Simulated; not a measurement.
# BPH3+ (triplet): inputs that go wrong

2 inputs are run for BPH3+ (triplet) as typed; the log has to tell whether the result can be used and what must change.

The runs use an electronic-structure code, Gaussian basis; the settings change from run to run.

17 further runs of the same task are left out: 10 that didn't finish, 7 set aside as unsound or not needed.

**1. The geometry**

The geometry is a PBE0/def2-TZVP stationary point (not a proven minimum) of the parent state, kept for this charge and spin.

5 atoms, charge 1, spin multiplicity 3.

Atoms are counted from 1 here; the program's logs count them from 0.

Bond lengths: B1–P2 1.817 Å, B1–H3 1.187 Å, P2–H4 1.416 Å, P2–H5 1.410 Å. Angles: P2–B1–H3 136.1°, B1–P2–H4 108.9°, B1–P2–H5 105.9°, H4–P2–H5 100.2°.

**2. Attempt 1**

Input file in.yaml:

```yaml
crystal:
  periodic: [false, false, false]
  atoms:
    - {symbol: B, position_ang: [0.099987, 0.159970, 1.324829]}
    - {symbol: P, position_ang: [-0.079971, -0.033477, -0.473099]}
    - {symbol: H, position_ang: [0.033993, -0.552065, 2.271946]}
    - {symbol: H, position_ang: [0.685590, -1.148850, -0.892407]}
    - {symbol: H, position_ang: [0.665456, 1.013847, -1.051220]}
basis:
  gaussian: {orbitals: STO-3G}
total_charge: 1
magnetization: {spin_polarized: false, initial_magnetization: 2}
correlation: {method: fic_mrcisd_q, electrons: all, active_space: {window: {electrons: 4, orbitals: 4}, states: [{multiplicity: 3, weights: [1, 1]}], root: 5}}
scf: {lower_state_search: full}
```

Launch:

```bash
$ dft run in.yaml --threads 1 --pin off --events-out ev --progress --plain --max-ram 2393MiB
```

What it wrote:

```text
Error: the active space averages no state 5, counted from zero
```

Wall time 0.07 s (1 thread of Intel Xeon at 2.50GHz, shared host).

What is wrong: The run was refused. The root asked for lies beyond the states averaged. Fix: average more states or name a lower root.

**3. Attempt 2**

Input file in.yaml:

```yaml
crystal:
  periodic: [false, false, false]
  atoms:
    - {symbol: B, position_ang: [0.099987, 0.159970, 1.324829]}
    - {symbol: P, position_ang: [-0.079971, -0.033477, -0.473099]}
    - {symbol: H, position_ang: [0.033993, -0.552065, 2.271946]}
    - {symbol: H, position_ang: [0.685590, -1.148850, -0.892407]}
    - {symbol: H, position_ang: [0.665456, 1.013847, -1.051220]}
basis:
  gaussian: {orbitals: STO-3G}
total_charge: 1
magnetization: {spin_polarized: false, initial_magnetization: 2}
correlation: {active_space: {window: {electrons: 4, orbitals: 4}, states: [{multiplicity: 3, irrep: E1u, weights: [1]}]}}
```

Same command.

What it wrote:

```text
Functional definition: HF
  name "HF"
  cite "Fock, Z. Phys. 61, 126 (1930) doi:10.1007/BF01340294"
  parent pbe
  exchange = exact_x
  correlation = 0
282 factors; integrals over basis functions are off by at most 4.1e-8 eV
mean field evaluation 1: about -9868.1918 eV, gradient 9.2e0 eV
mean field evaluation 2: about -9868.2022 eV, gradient 9.1e0 eV
mean field evaluation 4: about -9869.2802 eV, gradient 5.8e-1 eV
mean field evaluation 8: about -9869.2855 eV, gradient 5.9e-3 eV
mean field evaluation 16: about -9869.2850 eV, gradient 2.3e-1 eV
mean field -9869.28548836 eV, -362.6895520552 hartree, gradient 5.1e-6 eV, S^2 2.000000; 2 other end points of the search recorded, 0 dependent functions left out
reference -9869.28548836 eV, -362.6895520552 hartree; 12, 10 occupied and 5, 7 virtual orbitals, 282 factors
Error: the irrep E1u is not accepted for these orbitals, which take A, or 1 to 1
```

Wall time 0.46 s (1 thread of Intel Xeon at 2.50GHz, shared host).

What is wrong: The run stopped with an error. The symmetry label isn't in the molecule's group. Cure: name an irrep that the log lists.

**4. How the runs ended**

```tsv
attempt	level	ended	cause	time
1	MRCISD+Q(4,4)/STO-3G	refused	the root asked for lies beyond the states averaged	0.07 s
2	CASSCF(4,4)/STO-3G	stopped by an error	the symmetry label isn't in the molecule's group	0.46 s
```

1 refused, 1 stopped by an error.
